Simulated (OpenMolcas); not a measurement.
**C2H3F (SMILES C=CF): X3LYP/ANO-S-VDZP**

Aim: the vertical electron affinity of C2H3F at X3LYP/ANO-S-VDZP, from 2 runs. 

Program for the calculation: OpenMolcas 26.06.

**The experiment to reproduce.**

From NIST CCCBDB, for the gas: dipole moment 1.43 D.

The runs below are set against these values where they give the same quantity.

### 1 The structure to begin with

The species is C2H3F (6 atoms), meant as a singlet with charge 0. SMILES: `C=CF`. The shape is that of a PBE0-D4/def2-TZVP optimisation.

Bond lengths: C1–C2 1.316 Å, C2–F3 1.336 Å, C1–H4 1.082 Å, C1–H5 1.081 Å, C2–H6 1.084 Å. Angles: C1–C2–F3 122.3°, C1–C2–H6 125.7°, F3–C2–H6 112.0°, C2–C1–H4 121.6°, C2–C1–H5 119.2°, H4–C1–H5 119.2°.

### 2 The energy at X3LYP/ANO-S-VDZP

The input, input.xyz:

```xyz
6

C     -0.536200     0.076400    -0.442800
C      0.490000    -0.016300     0.376600
F      0.966200    -1.192400     0.795500
H     -1.043900    -0.803300    -0.816600
H     -0.880200     1.054100    -0.749700
H      1.046100     0.817400     0.790700
```

The input, job.input:

```
&GATEWAY
Coord=input.xyz
Basis=ANO-S-VDZP
Group=NoSym
&SEWARD
&SCF
KSDFT=HYB_GGA_XC_X3LYP
PrOrbitals=0
```

Launch:

```bash
export MOLCAS_MEM=1860
pymolcas job.input > job.log
```

The log of the run:

```text
--- Start Module: gateway ---
[...]
--- Stop Module: gateway /rc=_RC_ALL_IS_WELL_ ---
--- Start Module: seward ---
[...]
      Basis functions           57
--- Stop Module: seward /rc=_RC_ALL_IS_WELL_ ---
[...]
--- Start Module: scf ---
[...]
       Convergence after  13 Iterations
[...]
::    Total KS-DFT energy                            -177.7987319514
[...]
      Total spin, S                                     0.0000000000
[...]
      Total electronic charge=   24.000000
      Total            charge=   -0.000000
[...]
      Dipole Moment (debye):
      Origin of the operator (angstrom)=    0.3676   -0.4532    0.2941
                   X= -5.0869E-01               Y=  1.3523E+00               Z= -4.5049E-01           Total=  1.5134E+00
      Quadrupole Moment (debye*angstrom):
[...]
--- Stop Module: scf /rc=_RC_ALL_IS_WELL_ ---
[...]
```

Run time: 6.6 s. Hardware: 1 thread of Arm Neoverse V1, shared host; peak memory 0.39 GiB.

### 3 The doublet anion, same level

input.xyz is that of step 2.

The input, job.inp:

```
* C2H3F Kohn-Sham DFT
>>> EXPORT MOLCAS_PRINT=2
&GATEWAY
Coord=input.xyz
Basis=ANO-S-VDZP
Group=NoSym
&SEWARD
&SCF
UHF
Charge=-1
Spin=2
KSDFT=HYB_GGA_XC_X3LYP
PrOrbitals=0
```

Launch:

```bash
export MOLCAS_MEM=1860
pymolcas job.inp > job.log
```

The log of the run:

```text
--- Start Module: gateway ---
[...]
--- Stop Module: gateway /rc=_RC_ALL_IS_WELL_ ---
--- Start Module: seward ---
[...]
      Basis functions           57
--- Stop Module: seward /rc=_RC_ALL_IS_WELL_ ---
[...]
--- Start Module: scf ---
[...]
       Convergence after  16 Iterations
[...]
::    Total KS-DFT energy                            -177.7086845373
[...]
      Total spin, S                                     0.5018615910
[...]
      Total electronic charge=   25.000000
      Total            charge=   -1.000000
[...]
      Dipole Moment (debye):
      Origin of the operator (angstrom)=    0.3676   -0.4532    0.2941
                   X=  1.6540E+00               Y= -9.6487E-01               Z=  1.3487E+00           Total=  2.3421E+00
      Center of Charge (angstrom)
[...]
--- Stop Module: scf /rc=_RC_ALL_IS_WELL_ ---
[...]
```

Wall time 10 s (1 thread of Arm Neoverse V1, shared host); peak memory 0.39 GiB.

### 4 Summary of results

Level: X3LYP/ANO-S-VDZP.

```
                                         quantity          value
                      singlet C2H3F: total energy  -177.79873 Eh
                     singlet C2H3F: dipole moment         1.51 D
                       singlet C2H3F: HOMO energy       -7.63 eV
                       singlet C2H3F: LUMO energy       -0.02 eV
                     singlet C2H3F: HOMO–LUMO gap        7.61 eV
                      doublet anion: total energy  -177.70868 Eh
doublet anion: HOMO energy (highest over α and β)        4.88 eV
 doublet anion: LUMO energy (lowest over α and β)        6.35 eV
                              doublet anion: ⟨S²⟩          0.754
vertical electron affinity (to the doublet anion)      -2.450 eV
```

The anion lies 2.45 eV (236 kJ/mol) above the neutral: the electron isn't bound at this level, and such a value depends on the basis. Without diffuse functions anions come out too high. At X3LYP/ANO-S-VDZP: The measured dipole moment is 1.43 D (NIST CCCBDB); the computed value is 0.08 D (6 %) too high. The HOMO (doublet anion) lies at positive energy, 4.88 eV; only total energies tell whether the electron is bound.
